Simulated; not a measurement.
**AlNH₃+ (triplet): correlated methods under varied settings**

Aim: run AlNH₃+ (triplet) at one geometry under a spread of methods and options, and see what each costs and gives.

Computed with an electronic-structure code, Gaussian basis. Level: the settings change from run to run.

25 further runs of the same task are left out: 4 for a known fault of the program, 8 that didn't finish, 13 set aside as unsound or not needed.

**1. The system**

The geometry is a PBE0/def2-TZVP stationary point (not a proven minimum) of the parent state, kept for this charge and spin.

5 atoms, charge 1, spin multiplicity 3.

Atoms are counted from 1 here; the program's logs count them from 0.

Bond lengths: Al1–N2 1.744 Å, Al1–H3 1.581 Å, Al1–H4 1.581 Å, N2–H5 1.005 Å. Angles: N2–Al1–H3 117.1°, N2–Al1–H4 117.1°, H3–Al1–H4 125.8°, Al1–N2–H5 180.0°.

**2. HF/def2-SVP**

File in.yaml:

```yaml
crystal:
  periodic: [false, false, false]
  atoms:
    - {symbol: Al, position_ang: [0.000000, 0.000000, 0.585096]}
    - {symbol: N, position_ang: [0.000000, 0.000000, -1.159176]}
    - {symbol: H, position_ang: [0.000000, 1.407264, 1.304973]}
    - {symbol: H, position_ang: [0.000000, -1.407264, 1.304973]}
    - {symbol: H, position_ang: [0.000000, 0.000000, -2.164038]}
basis:
  gaussian: {orbitals: def2-SVP}
total_charge: 1
magnetization: {spin_polarized: true, initial_magnetization: 2}
hamiltonian: {xc: hf}
accuracy: high
scf: {lower_state_search: off}
output: {forces: true, orbitals: {seedname: orbitals}}
```

Started as:

```bash
> dft run in.yaml --threads 1 --pin off --events-out ev --progress --plain --max-ram 2393MiB
```

The program printed:

```text
Functional definition: HF
  name "HF"
  cite "Fock, Z. Phys. 61, 126 (1930) doi:10.1007/BF01340294"
  parent pbe
  exchange = exact_x
  correlation = 0
these checks for a lower state are left out or cut short: stability, starts, cluster_reference, orbital_swaps, neighbouring_geometries, increment
929 factors; integrals over basis functions are off by at most 3.9e-9 eV
mean field evaluation 1: about -8092.6510 eV, gradient 2.9e1 eV
mean field evaluation 2: about -8092.6543 eV, gradient 2.9e1 eV
mean field evaluation 4: about -8098.2084 eV, gradient 4.5e0 eV
mean field evaluation 8: about -8099.3841 eV, gradient 3.6e-1 eV
mean field evaluation 16: about -8099.3867 eV, gradient 1.5e-8 eV
mean field -8099.38669819 eV, -297.6469711971 hartree, gradient 1.5e-8 eV, S^2 2.019651; 0 other end points of the search recorded, 0 dependent functions left out
the calculation of the forces begins
reference -8099.38669819 eV, -297.6469711971 hartree; 12, 10 occupied and 35, 37 virtual orbitals, 929 factors
Total energy: -8099.38669819 eV, -297.6469711971 hartree
Atom 0 at     0.000000     0.000000     0.585096 Å, force    -0.000000    -0.000000     6.187744 eV/Å
Atom 1 at     0.000000     0.000000    -1.159176 Å, force     0.000000     0.000000    -4.060365 eV/Å
Atom 2 at     0.000000     1.407264     1.304973 Å, force     0.000000    -0.204671    -0.647824 eV/Å
Atom 3 at     0.000000    -1.407264     1.304973 Å, force    -0.000000     0.204671    -0.647824 eV/Å
Atom 4 at     0.000000     0.000000    -2.164038 Å, force    -0.000000    -0.000000    -0.831731 eV/Å
Dipole moment:     0.000000     0.000000    -0.837814 e Å
Checks for a lower state left out: stability, starts, cluster_reference, orbital_swaps, neighbouring_geometries, increment
```

It took 0.69 s on 1 thread of Arm Neoverse V1, shared host.

From the report: ⟨S²⟩ of the determinant 2.020 (pure triplet: 2.00).

**3. NEVPT2(2,5)/STO-3G**

Changes to in.yaml since step 2:

```diff
@@ -9,8 +9,5 @@
 basis:
-  gaussian: {orbitals: def2-SVP}
+  gaussian: {orbitals: STO-3G}
 total_charge: 1
-magnetization: {spin_polarized: true, initial_magnetization: 2}
-hamiltonian: {xc: hf}
-accuracy: high
-scf: {lower_state_search: off}
-output: {forces: true, orbitals: {seedname: orbitals}}
+magnetization: {spin_polarized: false, initial_magnetization: 2}
+correlation: {method: sc_nevpt2, electrons: valence, active_space: {window: {electrons: 2, orbitals: 5}}}
```

Same command.

The program printed:

```text
Functional definition: HF
  name "HF"
  cite "Fock, Z. Phys. 61, 126 (1930) doi:10.1007/BF01340294"
  parent pbe
  exchange = exact_x
  correlation = 0
194 factors; integrals over basis functions are off by at most 4.3e-5 eV
mean field evaluation 1: about -8001.2131 eV, gradient 2.4e1 eV
mean field evaluation 2: about -8001.2222 eV, gradient 2.4e1 eV
mean field evaluation 4: about -8006.5534 eV, gradient 8.7e0 eV
mean field evaluation 8: about -8007.3431 eV, gradient 2.7e-1 eV
mean field evaluation 16: about -8007.2617 eV, gradient 4.5e0 eV
mean field -8007.34361151 eV, -294.2644501507 hartree, gradient 2.4e-6 eV, S^2 2.000000; 1 other end points of the search recorded, 0 dependent functions left out
reference -8007.34361151 eV, -294.2644501507 hartree; 12, 10 occupied and 5, 7 virtual orbitals, 194 factors
state -8007.34437167 eV, -294.2644780859 hartree
state -8007.34437167 eV, -294.2644780859 hartree; corrected -8008.68846642 eV, -294.3138726569 hartree
WARN: 3 active orbitals are nearly empty or full. The corrections depend on them more than the energy does, and are more stable in an active space without them
Total energy: -8008.68846642 eV, -294.3138726569 hartree
```

It took 0.39 s on 1 thread of Arm Neoverse V1, shared host.

From the report: 8 determinants; active occupations 1.00, 1.00, 0.00, 0.00, 0.00. The report marks this result as in doubt.

**4. CCSDT(Q) on UHF/STO-3G**

Changes to in.yaml since step 3:

```diff
@@ -11,3 +11,4 @@
 total_charge: 1
-magnetization: {spin_polarized: false, initial_magnetization: 2}
-correlation: {method: sc_nevpt2, electrons: valence, active_space: {window: {electrons: 2, orbitals: 5}}}
+magnetization: {spin_polarized: true, initial_magnetization: 2}
+correlation: {method: ccsdt_q, electrons: outside_noble_gas, diis_vectors: 2}
+scf: {lower_state_search: off}
```

Same command.

The program printed (excerpt; [...] marks lines left out):

```text
Functional definition: HF
  name "HF"
  cite "Fock, Z. Phys. 61, 126 (1930) doi:10.1007/BF01340294"
  parent pbe
[...]
287 factors; integrals over basis functions are off by at most 2.6e-8 eV
[...]
mean field -8007.55768588 eV, -294.2723172384 hartree, gradient 1.4e-6 eV, S^2 2.019305; 0 other end points of the search recorded, 0 dependent functions left out
6 core orbitals not correlated: weight in the atoms' cores, before any rotation towards them, 0.999 or more for the frozen orbitals, at most 0.001 for the correlated occupied ones
reference -8007.55768588 eV, -294.2723172384 hartree; 6, 4 occupied and 5, 7 virtual orbitals, 287 factors
second order -1.26542325 eV of doubles, -0.00000000 eV of singles
cycle   1  -1.66038509 eV  change   -3.9e-1 eV  update   5.7e-2
[...]
cycle  22  -1.96652501 eV  change   -1.6e-7 eV  update   9.0e-7
perturbative correction -0.00065221 eV, -0.0000239684 hartree
Total energy: -8009.52486310 eV, -294.3446096680 hartree
Checks for a lower state left out: stability, starts, cluster_reference, orbital_swaps, neighbouring_geometries, increment
```

Wall time 2.2 s (1 thread of Arm Neoverse V1, shared host).

From the report: ⟨S²⟩ of the determinant 2.019 (pure triplet: 2.00); correlation -1.9672 eV; T1 0.016; largest double amplitude 0.06.

**5. BCCD on ROHF/cc-pVDZ**

Changes to in.yaml since step 4:

```diff
@@ -9,6 +9,8 @@
 basis:
-  gaussian: {orbitals: STO-3G}
+  gaussian: {orbitals: cc-pVDZ}
 total_charge: 1
-magnetization: {spin_polarized: true, initial_magnetization: 2}
-correlation: {method: ccsdt_q, electrons: outside_noble_gas, diis_vectors: 2}
-scf: {lower_state_search: off}
+magnetization: {spin_polarized: false, initial_magnetization: 2}
+correlation: {method: bccd, electrons: outside_noble_gas}
+accuracy: high
+scf: {omitted_lower_state_checks: [cluster_reference]}
+output: {forces: true}
```

Launched as before.

The program printed (excerpt; [...] marks lines left out):

```text
Functional definition: HF
  name "HF"
  cite "Fock, Z. Phys. 61, 126 (1930) doi:10.1007/BF01340294"
  parent pbe
[...]
992 factors; integrals over basis functions are off by at most 3.4e-9 eV
[...]
mean field -8102.48623372 eV, -297.7608770269 hartree, gradient 4.6e-8 eV, S^2 2.000000; 5 other end points of the search recorded, 0 dependent functions left out
6 core orbitals not correlated: weight in the atoms' cores, before any rotation towards them, 1.000 or more for the frozen orbitals, at most 0.000 for the correlated occupied ones
reference -8102.48623372 eV, -297.7608770269 hartree; 6, 4 occupied and 35, 37 virtual orbitals, 992 factors
second order -4.36834164 eV of doubles, -0.14067449 eV of singles
cycle   1  -5.24745024 eV  change   -7.4e-1 eV  update   6.6e-2
[...]
cycle  25  -5.52663253 eV  change   1.1e-10 eV  update  7.7e-10
[...]
Total energy: -8108.01286626 eV, -297.9639770265 hartree
Atom 0 at     0.000000     0.000000     0.585096 Å, force     0.000000    -0.000000     5.695345 eV/Å
Atom 1 at     0.000000     0.000000    -1.159176 Å, force    -0.000000     0.000000    -3.274853 eV/Å
Atom 2 at     0.000000     1.407264     1.304973 Å, force    -0.000000     0.041218    -0.463528 eV/Å
Atom 3 at     0.000000    -1.407264     1.304973 Å, force     0.000000    -0.041218    -0.463528 eV/Å
Atom 4 at     0.000000     0.000000    -2.164038 Å, force     0.000000    -0.000000    -1.493437 eV/Å
Dipole moment:    -0.000000    -0.000000    -0.659955 e Å
Checks for a lower state left out: cluster_reference
```

Run time: 11 s. Hardware: 1 thread of Arm Neoverse V1, shared host; peak memory 0.3 GiB.

From the report: correlation -5.5266 eV; largest double amplitude 0.04.

**6. BCCD/def2-mTZVP**

Changes to in.yaml since step 5:

```diff
@@ -9,8 +9,7 @@
 basis:
-  gaussian: {orbitals: cc-pVDZ}
+  gaussian: {orbitals: def2-mTZVP}
 total_charge: 1
 magnetization: {spin_polarized: false, initial_magnetization: 2}
+hamiltonian: {xc: {name: B3LYP}}
 correlation: {method: bccd, electrons: outside_noble_gas}
 accuracy: high
-scf: {omitted_lower_state_checks: [cluster_reference]}
-output: {forces: true}
```

The command is unchanged.

The program printed (excerpt; [...] marks lines left out):

```text
Functional definition: B3LYP
  name "B3LYP"
  cite "Stephens, Devlin, Chabalowski & Frisch, J. Phys. Chem. 98, 11623 (1994) doi:10.1021/j100096a001"
  cite "Becke, Phys. Rev. A 38, 3098 (1988) doi:10.1103/PhysRevA.38.3098"
  cite "Lee, Yang & Parr, Phys. Rev. B 37, 785 (1988) doi:10.1103/PhysRevB.37.785"
  cite "Vosko, Wilk & Nusair, Can. J. Phys. 58, 1200 (1980) doi:10.1139/p80-159"
[...]
923 factors; integrals over basis functions are off by at most 3.9e-9 eV
[...]
mean field -8125.38554064 eV, -298.6024110343 hartree, gradient 3.6e-8 eV, S^2 2.000000; 4 other end points of the search recorded, 0 dependent functions left out
[...]
6 core orbitals not correlated: weight in the atoms' cores, before any rotation towards them, 1.000 or more for the frozen orbitals, at most 0.000 for the correlated occupied ones
reference -8101.92548359 eV, -297.7402698395 hartree; 6, 4 occupied and 38, 40 virtual orbitals, 923 factors
second order -4.87581402 eV of doubles, -0.63483916 eV of singles
cycle   1  -5.77614388 eV  change   -3.7e-1 eV  update   7.6e-2
[...]
cycle  25  -6.07072343 eV  change   -1.0e-9 eV  update  6.8e-10
WARN: these amplitudes may be one of several solutions (largest doubles amplitude 0.04, level shift 0.66 eV)
Total energy: -8107.99620702 eV, -297.9633648107 hartree
```

Wall time 11 s (1 thread of Arm Neoverse V1, shared host).

From the report: correlation -6.0707 eV; largest double amplitude 0.04. The report flags that the cluster equations may have other roots.

**7. All runs side by side**

Where basis and cores are those of an earlier UCCSDT(Q)/cc-pVDZ run (-8108.1483 eV), and the state is the same kind, the miss against it is given. † marks a result that the program doubts.

| level | correlated | functions | energy (eV) | from UCCSDT(Q) (meV) | time |
| --- | --- | --- | --- | --- | --- |
| HF/def2-SVP |  | 47 | -8099.3867 |  | 0.69 s |
| NEVPT2(2,5)/STO-3G † | valence | 17 | -8008.6885 |  | 0.39 s |
| CCSDT(Q) on UHF/STO-3G | outside noble gas | 17 | -8009.5249 |  | 2.2 s |
| BCCD on ROHF/cc-pVDZ | outside noble gas | 47 | -8108.0129 | 135.4 | 11 s |
| BCCD/def2-mTZVP (on B3LYP orbitals) † | outside noble gas | 50 | -8107.9962 |  | 11 s |

**8. What came out**

| quantity | value |
| --- | --- |
| runs | 5 |
| quickest | NEVPT2(2,5)/STO-3G †, 0.39 s |
| slowest | BCCD on ROHF/cc-pVDZ, 11 s |

What this shows: Total energies in different bases, with other cores or another treatment of relativity can't be set against each other. BCCD on ROHF/cc-pVDZ took 28 times as long as NEVPT2(2,5)/STO-3G †; the jobs differ in more than the method.
